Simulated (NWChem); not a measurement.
# One shape, several levels: C3H3N (acrylonitrile)

Aim: a comparison of 6 runs (HF/STO-3G, r2SCAN/STO-3G, M06-2X/3-21G, B3LYP/6-31G*, PBE/6-311+G**, CCSD(T)/pcseg-1) of C3H3N (acrylonitrile). 

The calculation is run with NWChem 7.3.0.

**What is known from experiment.**

Vinyl cyanide (C₃H₃N), free molecule: rotational constants, level spacings and dipole moment

Q: What are the rotational constants of the ground vibrational state?
A: For the main isotopologue in the gas, rotational spectroscopy gives A = 49850.69655 ± 0.00043 MHz, B = 4971.212565 ± 0.000037 MHz and C = 4513.828516 ± 0.000039 MHz, quoted from earlier work [1]. These constants include zero-point motion, whose effect is far larger than the stated uncertainties. A calculated equilibrium geometry therefore needs a vibrational correction before the comparison means anything at this precision.

Q: How do the constants change when the molecule vibrates?
A: Coupled fits to laboratory spectra, largely broadband and taken at room temperature, show shifts in both directions [1]. In the ν₁₀ state all three constants fall, to A = 49550.03 ± 0.63, B = 4965.6692 ± 0.0098 and C = 4509.6228 ± 0.0013 MHz [1]. In the combination state ν₁₁ + ν₁₅ they rise, to 49890.72 ± 0.61, 4992.6723 ± 0.0070 and 4531.6029 ± 0.0013 MHz [1]. The largest changes are in A, which is 51864.336 ± 0.036 MHz in 2ν₁₅ but 47990.329 ± 0.047 MHz in 3ν₁₁ [1]. The ν₁₄ state lies between these two, at 50344.872 ± 0.021 MHz [1].

Q: Which vibrational energies are known from the same spectra?
A: Perturbations in the rotational spectrum fix the spacings between interacting levels very closely. The ν₁₁ + ν₁₅ level lies 2.391494 ± 0.000005 cm⁻¹ above ν₁₀, and 2ν₁₁ + ν₁₅ lies 6.44502 ± 0.00003 cm⁻¹ above ν₁₀ + ν₁₁ [1]. Above 2ν₁₅, ν₁₄ follows at 18.31812 ± 0.00002 cm⁻¹ and 3ν₁₁ at 23.16415 ± 0.00003 cm⁻¹ [1]. These are differences between anharmonic levels, not fundamental frequencies. Harmonic calculations can easily err by more than the smaller gaps, and may even reverse the order of the levels.

Q: What is the dipole moment?
A: The larger component, μₐ, is 3.815 ± 0.012 D from earlier laboratory work [2]. The smaller one, μ_b, is less settled: laboratory determinations quoted from 1985 and 2011 gave 0.894 ± 0.068 D and 0.687 ± 0.008 D [2]. Relative intensities of a-type and b-type lines from the cold interstellar cloud TMC-1 give 0.80 ± 0.03 D, with μₐ held at the laboratory value [2].

Q: Which value of μ_b suits a comparison best?
A: The astronomical study finds that the previously derived μ_b cannot reproduce its b-type intensities [2]. Its own result lies between the 1985 and 2011 values, and differs from the 2011 one by more than the combined uncertainties. Until the disagreement is resolved, a calculated μ_b is better set against the range of these three values than against the one with the smallest stated error.

Sources

[1] "Laboratory Characterization and Astrophysical Detection of Vibrationally Excited States of Vinyl Cyanide in Orion-KL" (2014, arXiv:1407.4363)
[2] "CN and CCH derivatives of ethylene and ethane: Confirmation of the detection of CH$_3$CH$_2$CCH in TMC-1" (2024, arXiv:2404.07585)

The runs below aren't set against these values.

**1. The structure to begin with**

The species is C3H3N (7 atoms), meant as a singlet with charge 0. As SMILES, `C=CC#N`. Geometry: relaxed at PBE0-D4/def2-TZVP.

Bond lengths: C1–C2 1.329 Å, C2–C3 1.423 Å, C3–N4 1.152 Å, C1–H5 1.083 Å, C1–H6 1.083 Å, C2–H7 1.085 Å. Angles: C1–C2–C3 122.7°, C2–C3–N4 178.9°, C1–C2–H7 121.5°, C3–C2–H7 115.8°, C2–C1–H5 121.6°, C2–C1–H6 120.6°, H5–C1–H6 117.9°.

**2. Energy and forces at HF/STO-3G (run 1)**

mymol.nw reads:

```
start mymol
title "C3H3N"
memory total 2200 mb
charge 0
geometry units angstrom noautosym nocenter noautoz
  C     -0.540840     0.829550    -0.350560
  C      0.371580     0.105220     0.289410
  C      0.413320    -1.315880     0.218830
  N      0.465120    -2.465750     0.175380
  H     -1.304630     0.366690    -0.963300
  H     -0.540500     1.909410    -0.272510
  H      1.135950     0.570750     0.902750
end
basis spherical bse
  C library STO-3G
  N library STO-3G
  H library STO-3G
end
scf
  nopen 0
  rhf
  thresh 1e-08
  maxiter 80
end
task scf gradient
```

Launch:

```
nwchem mymol.nw > mymol.out
```

What it wrote:

```text
[...]
  functions       =    23
[...]
  wavefunction    = RHF
[...]
         Total SCF energy =   -167.625742125740
      One-electron energy =   -406.058563134794
      Two-electron energy =    147.903443797482
 Nuclear repulsion energy =     90.529377211572
        Time for solution =      0.6s
[...]
                         RHF ENERGY GRADIENTS
    atom               coordinates                        gradient
                 x          y          z           x          y          z
   1 C      -1.022039   1.567622  -0.662462   -0.016852   0.011484  -0.011955
   2 C       0.702184   0.198837   0.546906    0.015852  -0.041323   0.009044
   3 C       0.781062  -2.486653   0.413529   -0.002372   0.017080  -0.000563
   4 N       0.878949  -4.659592   0.331420    0.000156   0.015616   0.001241
   5 H      -2.465393   0.692944  -1.820373    0.000865  -0.001733   0.000528
   6 H      -1.021397   3.608262  -0.514969    0.001841  -0.000482   0.001366
   7 H       2.146634   1.078561   1.705950    0.000510  -0.000643   0.000340
[...]
```

It took 1.2 s on 1 thread of AMD EPYC 9R45 (Zen 5), shared host; peak memory 0.099 GiB.

**3. Energy and gradient at r2SCAN/STO-3G (run 2)**

a.xyz reads:

```xyz
7
C3H3N
C     -0.540840     0.829550    -0.350560
C      0.371580     0.105220     0.289410
C      0.413320    -1.315880     0.218830
N      0.465120    -2.465750     0.175380
H     -1.304630     0.366690    -0.963300
H     -0.540500     1.909410    -0.272510
H      1.135950     0.570750     0.902750
```

run.py reads:

```python
from ase.io import read
from ase.calculators.nwchem import NWChem

system = read('a.xyz')

calc = NWChem(
    label='a',
    theory='dft',
    memory='2200 mb',
    basis='STO-3G',
    basispar='spherical bse',
    dft={'xc': 'r2scan', 'mult': '1', 'grid': 'xfine', 'convergence': 'energy 1e-08', 'iterations': '100', 'mulliken': None},
)
system.calc = calc

forces = system.get_forces()
e = system.get_potential_energy()
print(f"E = {e:.6f} eV")
print("forces (eV/A):")
for s, f in zip(system.symbols, forces):
    print(f"{s:2s} {f[0]:10.5f} {f[1]:10.5f} {f[2]:10.5f}")
print("dipole (e A):", system.get_dipole_moment().round(4))
```

Launch:

```
export ASE_NWCHEM_COMMAND="nwchem PREFIX.nwi > PREFIX.nwo"
python run.py
```

What it wrote:

```text
E = -4587.356362 eV
forces (eV/A):
C    -0.38798    0.40927   -0.26488
C     0.30699    0.22312    0.24914
C    -0.19391    5.79686    0.26971
N     0.29449   -7.16176   -0.29187
H    -0.43040   -0.19864   -0.34062
H    -0.06047    0.60138   -0.00273
H     0.47128    0.32977    0.38129
dipole (e A): [-0.0769  0.6389 -0.0124]
```

The calculator wrote a.nwi:

```
title "a"

permanent_dir a

scratch_dir a

start a

geometry units angstrom nocenter noautosym noautoz
  C  -5.4083999999999999e-01 8.2955000000000001e-01 -3.5055999999999998e-01
  C  3.7158000000000002e-01 1.0521999999999999e-01 2.8941000000000000e-01
  C  4.1332000000000002e-01 -1.3158799999999999e+00 2.1883000000000000e-01
  N  4.6511999999999998e-01 -2.4657499999999999e+00 1.7538000000000001e-01
  H  -1.3046300000000000e+00 3.6669000000000002e-01 -9.6330000000000005e-01
  H  -5.4049999999999998e-01 1.9094100000000001e+00 -2.7250999999999997e-01
  H  1.1359500000000000e+00 5.7074999999999998e-01 9.0275000000000005e-01
end

memory 2200 mb

basis spherical bse noprint
   * library STO-3G
end

dft
  xc r2scan
  mult 1
  grid xfine
  convergence energy 1e-08
  iterations 100
  mulliken
end

task dft gradient
```

a.nwo:

```text
Northwest Computational Chemistry Package (NWChem) 7.3.0
             --------------------------------------------------------

           Job information
           ---------------

    nwchem branch   = 7.3.0
    use scalapack   = T
    input           = a.nwi
    prefix          = a.
    data base       = a/a.db
    status          = startup
    nproc           =        1

           Memory information
           ------------------

[... 5 lines left out ...]
    hardfail = no
[... 104 lines left out ...]
  convergence criterion.
[... 39 lines left out ...]
          Spatial weights used:  Erf1
[... 32 lines left out ...]
 1-e energy   =    -407.191399
[... 49 lines left out ...]
           Coulomb energy =      171.223167630359
[... 239 lines left out ...]
          Convergence on density requested:  1.00D-05
[... 25 lines left out ...]
          total energy or number of iterations.
[... 38 lines left out ...]
                 ----------------------------------------
                 |  Time  |  1-e(secs)   |  2-e(secs)   |
                 ----------------------------------------
                 |  CPU   |       0.00   |       0.06   |
                 ----------------------------------------
                 |  WALL  |       0.00   |       0.06   |
                 ----------------------------------------

 Task  times  cpu:        4.9s     wall:        4.9s
 Total times  cpu:        5.0s     wall:        5.0s
```

Run time: 6 s. Hardware: 1 thread of AMD EPYC 9R45 (Zen 5), shared host; peak memory 0.13 GiB.

**4. Energy and gradient at M06-2X/3-21G (run 3)**

m1.xyz reads:

```xyz
7

C     -0.540840     0.829550    -0.350560
C      0.371580     0.105220     0.289410
C      0.413320    -1.315880     0.218830
N      0.465120    -2.465750     0.175380
H     -1.304630     0.366690    -0.963300
H     -0.540500     1.909410    -0.272510
H      1.135950     0.570750     0.902750
```

run.py reads:

```python
from ase.io import read
from ase.calculators.nwchem import NWChem

atoms = read('m1.xyz')

calc = NWChem(
    label='m1',
    theory='dft',
    memory='2200 mb',
    basis='3-21G',
    basispar='spherical bse',
    dft={'xc': 'm06-2x', 'mult': '1', 'grid': 'xfine', 'convergence': 'energy 1e-08', 'iterations': '100', 'mulliken': None},
)
atoms.calc = calc

forces = atoms.get_forces()
print("Total energy (eV):", round(atoms.get_potential_energy(), 6))
print("forces (eV/A):")
for s, f in zip(atoms.symbols, forces):
    print(f"{s:2s} {f[0]:10.5f} {f[1]:10.5f} {f[2]:10.5f}")
print("dipole (e A):", atoms.get_dipole_moment().round(4))
```

Launch:

```
export ASE_NWCHEM_COMMAND="nwchem PREFIX.nwi > PREFIX.nwo"
python run.py
```

What it wrote:

```text
Total energy (eV): -4620.776515
forces (eV/A):
C    -0.11976    0.15355   -0.07981
C     0.12310    0.06325    0.09827
C     0.04767    1.05019    0.11138
N     0.01306   -1.31425   -0.08459
H    -0.02623    0.01466   -0.01872
H    -0.03312    0.02263   -0.02365
H    -0.00478    0.00992   -0.00288
dipole (e A): [-0.0956  0.7681 -0.0173]
```

The calculator wrote m1.nwi:

```
title "m1"

permanent_dir m1

scratch_dir m1

start m1

geometry units angstrom nocenter noautosym noautoz
  C  -5.4083999999999999e-01 8.2955000000000001e-01 -3.5055999999999998e-01
  C  3.7158000000000002e-01 1.0521999999999999e-01 2.8941000000000000e-01
  C  4.1332000000000002e-01 -1.3158799999999999e+00 2.1883000000000000e-01
  N  4.6511999999999998e-01 -2.4657499999999999e+00 1.7538000000000001e-01
  H  -1.3046300000000000e+00 3.6669000000000002e-01 -9.6330000000000005e-01
  H  -5.4049999999999998e-01 1.9094100000000001e+00 -2.7250999999999997e-01
  H  1.1359500000000000e+00 5.7074999999999998e-01 9.0275000000000005e-01
end

memory 2200 mb

basis spherical bse noprint
   * library 3-21G
end

dft
  xc m06-2x
  mult 1
  grid xfine
  convergence energy 1e-08
  iterations 100
  mulliken
end

task dft gradient
```

m1.nwo:

```text
Northwest Computational Chemistry Package (NWChem) 7.3.0
             --------------------------------------------------------

           Job information
           ---------------

    nwchem branch   = 7.3.0
    use scalapack   = T
    input           = m1.nwi
    prefix          = m1.
    data base       = m1/m1.db
    status          = startup
    nproc           =        1

           Memory information
           ------------------

[... 5 lines left out ...]
    hardfail = no
[... 104 lines left out ...]
  convergence criterion.
[... 40 lines left out ...]
          Spatial weights used:  Erf1
[... 32 lines left out ...]
 1-e energy   =    -404.466281
[... 54 lines left out ...]
           Coulomb energy =      170.217641456303
[... 378 lines left out ...]
          Convergence on density requested:  1.00D-05
[... 26 lines left out ...]
          total energy or number of iterations.
[... 38 lines left out ...]
                 ----------------------------------------
                 |  Time  |  1-e(secs)   |  2-e(secs)   |
                 ----------------------------------------
                 |  CPU   |       0.00   |       0.07   |
                 ----------------------------------------
                 |  WALL  |       0.00   |       0.07   |
                 ----------------------------------------

 Task  times  cpu:        7.9s     wall:        7.9s
 Total times  cpu:        7.9s     wall:        7.9s
```

It took 9 s on 1 thread of AMD EPYC 9R45 (Zen 5), shared host; peak memory 0.13 GiB.

Runs 4 to 5 aren't shown in full; the table further down has their settings and results.

**5. The energy at CCSD(T)/pcseg-1 (run 6)**

nw.nw reads:

```
start nw
memory stack 880 mb heap 220 mb global 1100 mb
geometry noautosym nocenter noautoz
  C       -0.540840       0.829550      -0.350560
  C        0.371580       0.105220       0.289410
  C        0.413320      -1.315880       0.218830
  N        0.465120      -2.465750       0.175380
  H       -1.304630       0.366690      -0.963300
  H       -0.540500       1.909410      -0.272510
  H        1.135950       0.570750       0.902750
end
basis "ao basis" spherical bse
  * library pcseg-1
end
scf
  nopen 0
  rhf
  thresh 1e-08
  maxiter 80
end
ccsd
  freeze core 4
  maxiter 60
end
task ccsd(t) energy
```

Launch:

```
nwchem nw.nw > nw.out
```

What it wrote:

```text
[...]
  functions       =    71
[...]
  wavefunction    = RHF
[...]
         Total SCF energy =   -169.722200005750
      One-electron energy =   -407.287192425602
      Two-electron energy =    147.035615208280
 Nuclear repulsion energy =     90.529377211572
        Time for solution =      3.6s
[...]
 Total MP2 energy:           -170.265261999129962
[...]
             energy      energy      error      ampl     ampl      Block
                                                time     time      time
[...]
 Total CCSD energy:           -170.288604107665776
[...]
 Total CCSD+T(CCSD) energy:           -170.313056177857192
[...]
 Total CCSD(T) energy:                -170.311894219468599
[...]
```

Run time: 32 s. Hardware: 1 thread of AMD EPYC 9R45 (Zen 5), shared host; peak memory 0.17 GiB.

**6. Overview of the runs**

```csv
run,level,iteration cap,module,energy (Eh),dipole moment (D) of the reference,HOMO energy (eV),LUMO energy (eV),wall time
1,HF/STO-3G,80,scf,-167.625742,3.20,-9.16,6.09,1.2 s
2,r2SCAN/STO-3G,100,dft,-168.582238,3.09,-5.77,0.19,6 s
3,M06-2X/3-21G,100,dft,-169.810406,3.72,-9.46,-0.16,9 s
4,B3LYP/6-31G* (Cartesian functions),100,dft,-170.831065,3.86,-7.91,-1.47,13 s
5,PBE/6-311+G**,100,dft,-170.660567,3.93,–,–,17 s
6,CCSD(T)/pcseg-1,80,ccsd(t),-170.311894,–,-10.93,2.15,32 s
```

**7. Outcome**

| quantity | value |
| --- | --- |
| run 6: total energy | -170.31189 Eh |
| run 6: HOMO energy (Hartree–Fock orbitals) | -10.93 eV |
| run 6: LUMO energy (Hartree–Fock orbitals) | 2.15 eV |
| run 6: HOMO–LUMO gap (Hartree–Fock orbitals) | 13.08 eV |
| run 6: correlation energy (4 core orbitals frozen) | -589.7 mEh |
| run 6: (T) correction | -23.29 mEh |

What this shows: Over runs 1, 2, 3, 4, 5 the dipole moment (its size) runs from 3.09 D (r2SCAN/STO-3G) to 3.93 D (PBE/6-311+G**). The two ends differ in method and basis. Over runs 1, 2, 3, 4 the HOMO–LUMO gap runs from 5.95 eV (r2SCAN/STO-3G) to 15.26 eV (HF/STO-3G). Exact exchange widens orbital gaps. Totals of different functionals can't be ranked against each other. In runs 1, 2 the basis is minimal, so the values are rough. All runs together took 78 s, the longest 32 s.
